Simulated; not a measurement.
# C₂H₆N₂: single points with varied inputs, part 2 of 2

Gaussian basis; the settings change from run to run. The steps go on from the part before.

### Step 6. B3LYP5/cc-pVTZ

Options: unrestricted orbitals, coordinates scaled by 1.25, finite nuclei.

in.yaml

```yaml
crystal:
  periodic: [false, false, false]
  atoms:
    - {symbol: C, position_ang: [-1.067646, 0.364996, -0.921306]}
    - {symbol: N, position_ang: [-0.348597, -0.829739, 0.209243]}
    - {symbol: C, position_ang: [1.118934, -0.541644, 1.021766]}
    - {symbol: N, position_ang: [2.127979, 0.673972, 0.853343]}
    - {symbol: H, position_ang: [-2.240986, -0.126109, -1.406800]}
    - {symbol: H, position_ang: [-1.320487, 1.567863, -0.313302]}
    - {symbol: H, position_ang: [-0.237459, 0.592970, -1.984753]}
    - {symbol: H, position_ang: [-1.073734, -1.760101, 0.635266]}
    - {symbol: H, position_ang: [1.434210, -1.529605, 1.909720]}
    - {symbol: H, position_ang: [1.711661, 1.523398, 0.000322]}
basis:
  gaussian: {orbitals: cc-pVTZ, nuclear_model: gaussian}
magnetization: {spin_polarized: true, initial_magnetization: 0}
hamiltonian: {xc: {name: B3LYP5}}
```

Run with:

```console
$ dft run in.yaml --threads 2 --pin off --events-out ev --progress --plain --max-ram 4352MiB
```

Output (excerpt; [...] marks lines left out):

```text
Functional definition: B3LYP5
  name "B3LYP5"
  cite "Stephens, Devlin, Chabalowski & Frisch, J. Phys. Chem. 98, 11623 (1994) doi:10.1021/j100096a001"
  cite "Becke, Phys. Rev. A 38, 3098 (1988) doi:10.1103/PhysRevA.38.3098"
  cite "Lee, Yang & Parr, Phys. Rev. B 37, 785 (1988) doi:10.1103/PhysRevB.37.785"
  cite "Vosko, Wilk & Nusair, Can. J. Phys. 58, 1200 (1980) doi:10.1139/p80-159"
[...]
1038 factors; their error is unknown
[...]
mean field -5140.71370197 eV, -188.9177440464 hartree, gradient 1.5e-5 eV, S^2 0.000000; 1 other end points of the search recorded, 0 dependent functions left out
reference -5140.71397897 eV, -188.9177542261 hartree; 16, 16 occupied and 188, 188 virtual orbitals, 1038 factors
Total energy: -5140.71397897 eV, -188.9177542261 hartree
```

Run time: 11 s. Hardware: 2 threads of Arm Neoverse V2, shared host; peak memory 0.62 GiB.

⟨S²⟩ 0.000.

### Step 7. CCSD/def2-mTZVP

Set apart from the defaults: atoms shaken by 0.08 Å, relativity set to none.

in.yaml

```yaml
crystal:
  periodic: [false, false, false]
  atoms:
    - {symbol: C, position_ang: [-0.898047, 0.153204, -0.816762]}
    - {symbol: N, position_ang: [-0.217695, -0.673680, 0.138167]}
    - {symbol: C, position_ang: [0.948530, -0.476761, 0.849747]}
    - {symbol: N, position_ang: [1.734128, 0.642802, 0.578180]}
    - {symbol: H, position_ang: [-1.694408, -0.030895, -1.297586]}
    - {symbol: H, position_ang: [-1.136337, 1.171824, -0.311836]}
    - {symbol: H, position_ang: [-0.196332, 0.423923, -1.677476]}
    - {symbol: H, position_ang: [-0.875049, -1.398375, 0.503819]}
    - {symbol: H, position_ang: [1.134292, -1.137405, 1.555289]}
    - {symbol: H, position_ang: [1.493855, 1.245848, 0.096949]}
basis:
  gaussian: {orbitals: def2-mTZVP}
hamiltonian: {xc: {name: HF}, pseudopotentials: {relativity: none}}
correlation: {method: ccsd}
```

Launched as before.

Output (excerpt; [...] marks lines left out):

```text
Functional definition: HF
  name "HF"
  cite "Fock, Z. Phys. 61, 126 (1930) doi:10.1007/BF01340294"
  parent pbe
[...]
880 factors; integrals over basis functions are off by at most 1.1e-3 eV
[...]
mean field -5116.43120019 eV, -188.0253785654 hartree, gradient 4.7e-6 eV, S^2 0.000000; 0 other end points of the search recorded, 0 dependent functions left out; unrestricted orbitals would lower it
4 core orbitals not correlated: weight in the atoms' cores, before any rotation towards them, 1.000 or more for the frozen orbitals, at most 0.000 for the correlated occupied ones
reference -5116.43120019 eV, -188.0253785654 hartree; 12, 12 occupied and 78, 78 virtual orbitals, 880 factors
second order -16.77289098 eV of doubles, -0.00000000 eV of singles
cycle   1  -16.95111824 eV  change   -1.8e-1 eV  update   1.1e-1
[...]
cycle  10  -17.61198314 eV  change    1.1e-5 eV  update   2.6e-5
Total energy: -5134.04318333 eV, -188.6726070079 hartree
```

Run time: 2.9 s. Hardware: 2 threads of Arm Neoverse V2, shared host; peak memory 0.37 GiB.

T1 0.016.

### Step 8. B2PLYP/STO-3G

This run has density fitting with cc-pVTZ-jkfit, high accuracy.

in.yaml

```yaml
crystal:
  periodic: [false, false, false]
  atoms:
    - {symbol: C, position_ang: [-0.854117, 0.291997, -0.737045]}
    - {symbol: N, position_ang: [-0.278878, -0.663791, 0.167394]}
    - {symbol: C, position_ang: [0.895147, -0.433315, 0.817413]}
    - {symbol: N, position_ang: [1.702384, 0.539178, 0.682674]}
    - {symbol: H, position_ang: [-1.792789, -0.100887, -1.125440]}
    - {symbol: H, position_ang: [-1.056389, 1.254290, -0.250641]}
    - {symbol: H, position_ang: [-0.189967, 0.474376, -1.587802]}
    - {symbol: H, position_ang: [-0.858987, -1.408081, 0.508213]}
    - {symbol: H, position_ang: [1.147368, -1.223684, 1.527776]}
    - {symbol: H, position_ang: [1.369329, 1.218718, 0.000257]}
basis:
  gaussian: {orbitals: STO-3G, fitting: {mean_field: cc-pVTZ-jkfit}}
hamiltonian: {xc: {name: B2PLYP}}
accuracy: high
```

Launched as before.

Output (excerpt; [...] marks lines left out):

```text
Functional definition: B2PLYP
  name "B2PLYP"
  cite "Grimme, J. Chem. Phys. 124, 034108 (2006) doi:10.1063/1.2148954"
  cite "Becke, Phys. Rev. A 38, 3098 (1988) doi:10.1103/PhysRevA.38.3098"
  cite "Lee, Yang & Parr, Phys. Rev. B 37, 785 (1988) doi:10.1103/PhysRevB.37.785"
[...]
496 factors; integrals over basis functions are off by at most 8.1e-4 eV
[...]
mean field -5074.44388213 eV, -186.4823730867 hartree, gradient 7.0e-9 eV, S^2 0.000000; 0 other end points of the search recorded, 0 dependent functions left out
4 core orbitals not correlated: weight in the atoms' cores, before any rotation towards them, 1.000 or more for the frozen orbitals, at most 0.000 for the correlated occupied ones
reference -5074.44390256 eV, -186.4823738376 hartree; 12, 12 occupied and 10, 10 virtual orbitals, 496 factors
second order -7.53494991 eV of doubles, -0.00000000 eV of singles
Total energy: -5076.47833904 eV, -186.5571379991 hartree
```

Run time: 1.5 s. Hardware: 2 threads of Arm Neoverse V2, shared host.

### Step 9. PBE-QIDH/def2-mTZVP

in.yaml, as its differences from that of step 8:

```diff
@@ -14,4 +14,4 @@
 basis:
-  gaussian: {orbitals: STO-3G, fitting: {mean_field: cc-pVTZ-jkfit}}
-hamiltonian: {xc: {name: B2PLYP}}
-accuracy: high
+  gaussian: {orbitals: def2-mTZVP}
+hamiltonian: {xc: {name: PBE-QIDH}}
+output: {forces: true}
```

Same command.

Output (excerpt; [...] marks lines left out):

```text
Functional definition: PBE-QIDH
  name "PBE-QIDH"
  cite "Brémond, Sancho-García, Pérez-Jiménez & Adamo, J. Chem. Phys. 141, 031101 (2014) doi:10.1063/1.4890314"
  cite "Perdew, Burke & Ernzerhof, Phys. Rev. Lett. 77, 3865 (1996) doi:10.1103/PhysRevLett.77.3865"
[...]
880 factors; integrals over basis functions are off by at most 1.0e-3 eV
[...]
mean field -5138.17940442 eV, -188.8246103294 hartree, gradient 8.9e-6 eV, S^2 0.000000; 0 other end points of the search recorded, 0 dependent functions left out
4 core orbitals not correlated: weight in the atoms' cores, before any rotation towards them, 1.000 or more for the frozen orbitals, at most 0.000 for the correlated occupied ones
reference -5138.17941517 eV, -188.8246107242 hartree; 12, 12 occupied and 78, 78 virtual orbitals, 880 factors
second order -18.86591390 eV of doubles, -0.00000000 eV of singles
[...]
Atom 0 at    -0.854117     0.291997    -0.737045 Å, force    -0.068667     0.160586    -0.106317 eV/Å
Atom 1 at    -0.278878    -0.663791     0.167394 Å, force    -0.023872    -0.071829    -0.061962 eV/Å
Atom 2 at     0.895147    -0.433315     0.817413 Å, force    -0.046047    -0.166581     0.152119 eV/Å
Atom 3 at     1.702384     0.539178     0.682674 Å, force     0.009149     0.064068    -0.047357 eV/Å
Atom 4 at    -1.792789    -0.100887    -1.125440 Å, force     0.164936     0.055990     0.073096 eV/Å
Atom 5 at    -1.056389     1.254290    -0.250641 Å, force     0.037635    -0.177259    -0.076156 eV/Å
Atom 6 at    -0.189967     0.474376    -1.587802 Å, force    -0.113610    -0.047375     0.159848 eV/Å
Atom 7 at    -0.858987    -1.408081     0.508213 Å, force     0.026622     0.062806    -0.003145 eV/Å
Atom 8 at     1.147368    -1.223684     1.527776 Å, force    -0.013970     0.169619    -0.138681 eV/Å
Atom 9 at     1.369329     1.218718     0.000257 Å, force     0.027825    -0.050023     0.048554 eV/Å
Dipole moment:    -0.779075    -0.258781    -0.239832 e Å
```

It took 4.1 s on 2 threads of Arm Neoverse V2, shared host.

Largest force 0.230 eV/Å, dipole 4.11 D.

### Step 10. wB97X/def2-TZVPD

Options: charge +1, multiplicity 2, restricted open-shell orbitals, the search for lower states set to off.

in.yaml, as its differences from that of step 9:

```diff
@@ -14,4 +14,7 @@
 basis:
-  gaussian: {orbitals: def2-mTZVP}
-hamiltonian: {xc: {name: PBE-QIDH}}
+  gaussian: {orbitals: def2-TZVPD}
+total_charge: 1
+magnetization: {spin_polarized: false, initial_magnetization: 1}
+hamiltonian: {xc: {name: wB97X}}
+scf: {lower_state_search: off}
 output: {forces: true}
```

Same command.

Output (excerpt; [...] marks lines left out):

```text
Functional definition: wB97X
  name "wB97X"
  cite "Chai & Head-Gordon, J. Chem. Phys. 128, 084106 (2008) doi:10.1063/1.2834918"
  cite "Becke, J. Chem. Phys. 107, 8554 (1997) doi:10.1063/1.475007"
[...]
  # The coefficients of nought are those of the uniform gas.
[...]
      + exact_x_lr(omega)
[...]
      + integral(e_c_pw_opposite_spin*poly(b97_u_opposite, 1, cos1, cos2, cos3, cos4))
[...]
1012 factors; their error is unknown
388 factors; integrals over basis functions are off by at most 4.3e-6 eV
[...]
mean field -5142.81379178 eV, -188.9949209234 hartree, gradient 1.1e-6 eV, S^2 0.750000; 0 other end points of the search recorded, 0 dependent functions left out
[...]
reference -5142.81375920 eV, -188.9949197261 hartree; 16, 15 occupied and 186, 187 virtual orbitals, 1012 factors
Total energy: -5142.81375920 eV, -188.9949197261 hartree
[...]
Atom 1 at    -0.278878    -0.663791     0.167394 Å, force     1.135457     1.915306     0.480050 eV/Å
Atom 2 at     0.895147    -0.433315     0.817413 Å, force    -1.082659    -2.715265     0.642517 eV/Å
Atom 3 at     1.702384     0.539178     0.682674 Å, force     0.264847     1.248944    -0.439563 eV/Å
Atom 4 at    -1.792789    -0.100887    -1.125440 Å, force     0.053086     0.008682     0.057591 eV/Å
Atom 5 at    -1.056389     1.254290    -0.250641 Å, force     0.084150    -0.166544     0.163540 eV/Å
Atom 6 at    -0.189967     0.474376    -1.587802 Å, force     0.081426    -0.062673     0.094304 eV/Å
Atom 7 at    -0.858987    -1.408081     0.508213 Å, force    -0.192388    -0.649394     0.075528 eV/Å
Atom 8 at     1.147368    -1.223684     1.527776 Å, force     0.008629     0.087532    -0.057472 eV/Å
Atom 9 at     1.369329     1.218718     0.000257 Å, force     0.237085     0.299946    -0.229646 eV/Å
Dipole moment:    -0.579083    -0.231633    -0.161949 e Å
Checks for a lower state left out: stability, starts, cluster_reference, orbital_swaps, neighbouring_geometries, increment
```

It took 12 s on 2 threads of Arm Neoverse V2, shared host; peak memory 0.53 GiB.

Largest force 2.993 eV/Å.

### Step 11. All runs side by side

```
                level  charge  multiplicity               geometry  functions  energy (eV)   time
     B3LYP/def2-TZVPD       0             1                 scaled        202    -5153.346    3 s
    LC-wPBE/def2-SVPD       1             2                 scaled        128    -5128.480  4.2 s
        SVWN5/cc-pVTZ      -1             2  relaxed, point charge        204    -5110.125    7 s
PBE-QIDH/x2c-TZVPPall       0             1                relaxed        208    -5148.965  4.9 s
       B3LYP5/cc-pVTZ       0             1                 scaled        204    -5140.714   11 s
      CCSD/def2-mTZVP       0             1                 shaken         94    -5134.043  2.9 s
        B2PLYP/STO-3G       0             1                relaxed         26    -5076.478  1.5 s
  PBE-QIDH/def2-mTZVP       0             1                relaxed         94    -5144.468  4.1 s
     wB97X/def2-TZVPD       1             2                relaxed        202    -5142.814   12 s
```

### Step 12. Results

This closing draws on all 2 parts.

```
                                         quantity                   value
                                             runs                       9
                                         quickest    B2PLYP/STO-3G, 1.5 s
                                          slowest  wB97X/def2-TZVPD, 12 s
spread of total energies, same state and geometry                 72.5 eV
```

In words: Run time spans a factor of 8, from B2PLYP/STO-3G to wB97X/def2-TZVPD. The jobs differ in tasks and options as well as level. The totals spread over 72 eV; they can't be compared across methods or bases. At the PBE0-D4/def2-TZVP geometry and in the same state, runs without warnings or point charges leave forces up to 0.23 eV/Å (PBE-QIDH/def2-mTZVP), against 3.2 eV/Å where the atoms were moved.
